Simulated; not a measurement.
**BSiNH+ (triplet): correlated methods under varied settings**

What do other methods and options give for BSiNH+ (triplet) at this geometry, and how long do they take?

Program: an electronic-structure code, Gaussian basis. Level of theory: the settings change from run to run. These are calculated values, not measurements.

22 further runs of the same task are left out: 10 that didn't finish, 12 set aside as unsound or not needed.

### Step 1. What is computed

The geometry is a PBE0/def2-TZVP stationary point (not a proven minimum) of the parent state, kept for this charge and spin.

4 atoms, charge 1, spin multiplicity 3.

Atoms are counted from 1 here; the program's logs count them from 0.

Bond lengths: B1–N2 1.266 Å, B1–H4 1.171 Å, N2–Si3 1.683 Å. Angles: N2–B1–H4 180.0°, B1–N2–Si3 180.0°.

### Step 2. MP2 on ROHF/cc-pVDZ

File in.yaml:

```yaml
crystal:
  periodic: [false, false, false]
  atoms:
    - {symbol: B, position_ang: [0.000000, 0.000000, 0.760975]}
    - {symbol: N, position_ang: [0.000000, 0.000000, -0.505225]}
    - {symbol: Si, position_ang: [0.000000, 0.000000, -2.188225]}
    - {symbol: H, position_ang: [0.000000, 0.000000, 1.932475]}
basis:
  gaussian: {orbitals: cc-pVDZ, fitting: {mean_field: def2-universal-jkfit}}
total_charge: 1
magnetization: {spin_polarized: false, initial_magnetization: 2}
correlation: {method: mp2, electrons: outside_noble_gas}
```

The run is started by

```
$ dft run in.yaml --threads 1 --pin off --events-out ev --progress --plain --max-ram 2393MiB
```

What it wrote:

```text
Functional definition: HF
  name "HF"
  cite "Fock, Z. Phys. 61, 126 (1930) doi:10.1007/BF01340294"
  parent pbe
  exchange = exact_x
  correlation = 0
298 factors; integrals over basis functions are off by at most 2.1e-1 eV
mean field evaluation 1: about -10010.8384 eV, gradient 5.9e1 eV
mean field evaluation 2: about -10000.0862 eV, gradient 7.4e1 eV
mean field evaluation 4: about -10021.6038 eV, gradient 4.8e0 eV
mean field evaluation 8: about -10021.7383 eV, gradient 4.1e-4 eV
mean field evaluation 16: about -10020.5822 eV, gradient 2.5e0 eV
mean field evaluation 32: about -10020.8069 eV, gradient 5.4e-1 eV
mean field evaluation 64: about -10021.6617 eV, gradient 2.7e0 eV
mean field -10021.73834703 eV, -368.2920912751 hartree, gradient 2.6e-6 eV, S^2 2.000000; 7 other end points of the search recorded, 0 dependent functions left out
mean field evaluation 96: about -10020.7767 eV, gradient 2.2e0 eV
mean field evaluation 128: about -10020.7070 eV, gradient 2.4e0 eV
mean field evaluation 160: about -10021.0281 eV, gradient 1.4e0 eV
7 core orbitals not correlated: weight in the atoms' cores, before any rotation towards them, 1.000 or more for the frozen orbitals, at most 0.000 for the correlated occupied ones
reference -10021.73834703 eV, -368.2920912751 hartree; 7, 5 occupied and 37, 39 virtual orbitals, 298 factors
second order -7.12571441 eV of doubles, -0.02914123 eV of singles
Total energy: -10028.89320267 eV, -368.5550273700 hartree
```

It took 2.6 s on 1 thread of Intel Xeon Platinum 8488C, shared host.

### Step 3. CASSCF(10,7)/STO-3G

in.yaml, as its differences from that of step 2:

```diff
@@ -8,5 +8,6 @@
 basis:
-  gaussian: {orbitals: cc-pVDZ, fitting: {mean_field: def2-universal-jkfit}}
+  gaussian: {orbitals: STO-3G}
 total_charge: 1
 magnetization: {spin_polarized: false, initial_magnetization: 2}
-correlation: {method: mp2, electrons: outside_noble_gas}
+correlation: {active_space: {window: {electrons: 10, orbitals: 7}, states: [{multiplicity: 3, weights: [0.5, 1]}], root: 0}}
+scf: {lower_state_search: off}
```

Launched as before.

What it wrote, cut to the lines that bear on the results:

```text
Functional definition: HF
  name "HF"
  cite "Fock, Z. Phys. 61, 126 (1930) doi:10.1007/BF01340294"
  parent pbe
[...]
340 factors; integrals over basis functions are off by at most 4.2e-8 eV
[...]
mean field -9905.06738539 eV, -364.0045125172 hartree, gradient 2.1e-6 eV, S^2 2.000000; 0 other end points of the search recorded, 0 dependent functions left out
reference -9905.06738539 eV, -364.0045125172 hartree; 14, 12 occupied and 6, 8 virtual orbitals, 340 factors
state -9905.48293189 eV, -364.0197835696 hartree
state -9905.48293189 eV, -364.0197835696 hartree
an earlier search ended where averaged states of different weights were degenerate, so these states were given the mean of their weights and the orbitals were optimised with it
Total energy: -9905.48293189 eV, -364.0197835696 hartree
Checks for a lower state left out: stability, starts, cluster_reference, orbital_swaps, neighbouring_geometries, increment
```

Run time: 0.69 s. Hardware: 1 thread of Intel Xeon Platinum 8488C, shared host.

From the report: 441 determinants; active occupations (of the averaged states) 2.00, 1.99, 1.97, 1.97, 1.01, 0.53, 0.53.

### Step 4. MP2 on UHF/def2-SVP

File in.yaml:

```yaml
crystal:
  periodic: [false, false, false]
  atoms:
    - {symbol: B, position_ang: [0.000000, 0.000000, 0.760975]}
    - {symbol: N, position_ang: [0.000000, 0.000000, -0.505225]}
    - {symbol: Si, position_ang: [0.000000, 0.000000, -2.188225]}
    - {symbol: H, position_ang: [0.000000, 0.000000, 1.932475]}
basis:
  gaussian: {orbitals: def2-SVP}
total_charge: 1
magnetization: {spin_polarized: true, initial_magnetization: 2}
correlation: {method: mp2, electrons: outside_noble_gas}
output: {forces: true}
```

Same command.

What it wrote, cut to the lines that bear on the results:

```text
Functional definition: HF
  name "HF"
  cite "Fock, Z. Phys. 61, 126 (1930) doi:10.1007/BF01340294"
  parent pbe
[...]
503 factors; integrals over basis functions are off by at most 1.2e-3 eV
[...]
mean field -10017.53889020 eV, -368.1377640830 hartree, gradient 3.0e-6 eV, S^2 2.010159; 8 other end points of the search recorded, 0 dependent functions left out
7 core orbitals not correlated: weight in the atoms' cores, before any rotation towards them, 1.000 or more for the frozen orbitals, at most 0.000 for the correlated occupied ones
reference -10017.53889020 eV, -368.1377640830 hartree; 7, 5 occupied and 37, 39 virtual orbitals, 503 factors
second order -7.10196813 eV of doubles, -0.00000000 eV of singles
[...]
Total energy: -10024.64085833 eV, -368.3987565979 hartree
Atom 0 at     0.000000     0.000000     0.760975 Å, force     0.000000     0.000000     1.457131 eV/Å
Atom 1 at     0.000000     0.000000    -0.505225 Å, force    -0.000000    -0.000000    -3.225790 eV/Å
Atom 2 at     0.000000     0.000000    -2.188225 Å, force    -0.000000    -0.000000     1.578318 eV/Å
Atom 3 at     0.000000     0.000000     1.932475 Å, force     0.000000    -0.000000     0.190342 eV/Å
Dipole moment:    -0.000000     0.000000    -0.337003 e Å
```

Wall time 2.2 s (1 thread of Intel Xeon Platinum 8488C, shared host).

From the report: ⟨S²⟩ of the determinant 2.010 (pure triplet: 2.00).

### Step 5. HF/6-31G*

in.yaml, as its differences from that of step 4:

```diff
@@ -8,6 +8,7 @@
 basis:
-  gaussian: {orbitals: def2-SVP}
+  gaussian: {orbitals: "6-31G*"}
 total_charge: 1
 magnetization: {spin_polarized: true, initial_magnetization: 2}
-correlation: {method: mp2, electrons: outside_noble_gas}
-output: {forces: true}
+hamiltonian: {xc: hf}
+scf: {lower_state_search: off}
+output: {forces: true, orbitals: {seedname: orbitals}}
```

Launched as before.

What it wrote, cut to the lines that bear on the results:

```text
Functional definition: HF
  name "HF"
  cite "Fock, Z. Phys. 61, 126 (1930) doi:10.1007/BF01340294"
  parent pbe
[...]
476 factors; integrals over basis functions are off by at most 1.2e-3 eV
[...]
mean field -10021.32213105 eV, -368.2767956201 hartree, gradient 2.9e-6 eV, S^2 2.011987; 0 other end points of the search recorded, 0 dependent functions left out
[...]
reference -10021.32213105 eV, -368.2767956201 hartree; 14, 12 occupied and 37, 39 virtual orbitals, 476 factors
Total energy: -10021.32213105 eV, -368.2767956201 hartree
Atom 0 at     0.000000     0.000000     0.760975 Å, force    -0.000000    -0.000000     0.129171 eV/Å
Atom 1 at     0.000000     0.000000    -0.505225 Å, force     0.000000     0.000000    -2.684457 eV/Å
Atom 2 at     0.000000     0.000000    -2.188225 Å, force    -0.000000     0.000000     2.806680 eV/Å
Atom 3 at     0.000000     0.000000     1.932475 Å, force    -0.000000     0.000000    -0.251394 eV/Å
Dipole moment:    -0.000000     0.000000    -0.312814 e Å
Checks for a lower state left out: stability, starts, cluster_reference, orbital_swaps, neighbouring_geometries, increment
```

Run time: 0.42 s. Hardware: 1 thread of Intel Xeon Platinum 8488C, shared host.

From the report: ⟨S²⟩ of the determinant 2.012 (pure triplet: 2.00).

### Step 6. CCSDTQ on UHF/STO-3G

in.yaml, as its differences from that of step 5:

```diff
@@ -8,7 +8,5 @@
 basis:
-  gaussian: {orbitals: "6-31G*"}
+  gaussian: {orbitals: STO-3G}
 total_charge: 1
 magnetization: {spin_polarized: true, initial_magnetization: 2}
-hamiltonian: {xc: hf}
-scf: {lower_state_search: off}
-output: {forces: true, orbitals: {seedname: orbitals}}
+correlation: {method: ccsdtq, electrons: valence, diis_vectors: 4}
```

Launched as before.

What it wrote, cut to the lines that bear on the results:

```text
Functional definition: HF
  name "HF"
  cite "Fock, Z. Phys. 61, 126 (1930) doi:10.1007/BF01340294"
  parent pbe
[...]
340 factors; integrals over basis functions are off by at most 4.2e-8 eV
[...]
mean field -9905.13378442 eV, -364.0069526365 hartree, gradient 2.3e-6 eV, S^2 2.031179; 9 other end points of the search recorded, 0 dependent functions left out
determinant -9905.13378442 eV, -364.0069526365 hartree, with singles and doubles -9909.06869689 eV, -364.1515580027 hartree
determinant -9904.67007929 eV, -363.9899117874 hartree, with singles and doubles -9907.92452582 eV, -364.1095104913 hartree
determinant -9904.57397120 eV, -363.9863798802 hartree, with singles and doubles -9907.87028211 eV, -364.1075170719 hartree
7 core orbitals not correlated: weight in the atoms' cores, before any rotation towards them, 1.000 or more for the frozen orbitals, at most 0.000 for the correlated occupied ones
reference -9905.13378442 eV, -364.0069526365 hartree; 7, 5 occupied and 6, 8 virtual orbitals, 340 factors
second order -3.46073072 eV of doubles, -0.00000000 eV of singles
cycle   1  -3.55188262 eV  change   -9.1e-2 eV  update   1.2e-1
[...]
cycle  24  -4.18561604 eV  change   -6.0e-7 eV  update   1.1e-6
Total energy: -9909.31940046 eV, -364.1607711889 hartree
```

It took 39 s on 1 thread of Intel Xeon Platinum 8488C, shared host; peak memory 0.57 GiB.

From the report: ⟨S²⟩ of the determinant 2.031 (pure triplet: 2.00); correlation -4.1856 eV; T1 0.024; largest double amplitude 0.09.

### Step 7. The runs in one table

Where basis and cores are those of an earlier UCCSDT(Q)/cc-pVDZ run (-10029.8006 eV), and the state is the same kind, the miss against it is given.

| level | correlated | functions | energy (eV) | from UCCSDT(Q) (meV) | time |
| --- | --- | --- | --- | --- | --- |
| MP2 on ROHF/cc-pVDZ | outside noble gas | 51 | -10028.8932 | 907.4 | 2.6 s |
| CASSCF(10,7)/STO-3G (lowest root of an average) |  | 20 | -9905.4829 |  | 0.69 s |
| MP2 on UHF/def2-SVP | outside noble gas | 51 | -10024.6409 |  | 2.2 s |
| HF/6-31G* |  | 51 | -10021.3221 |  | 0.42 s |
| CCSDTQ on UHF/STO-3G | valence | 20 | -9909.3194 |  | 39 s |

### Step 8. Results

```
quantity                       value
    runs                           5
quickest           HF/6-31G*, 0.42 s
 slowest  CCSDTQ on UHF/STO-3G, 39 s
```

**Reading.** Total energies in different bases, with other cores or another treatment of relativity can't be set against each other. CCSDTQ on UHF/STO-3G took 93 times as long as HF/6-31G*; the jobs differ in more than the method.
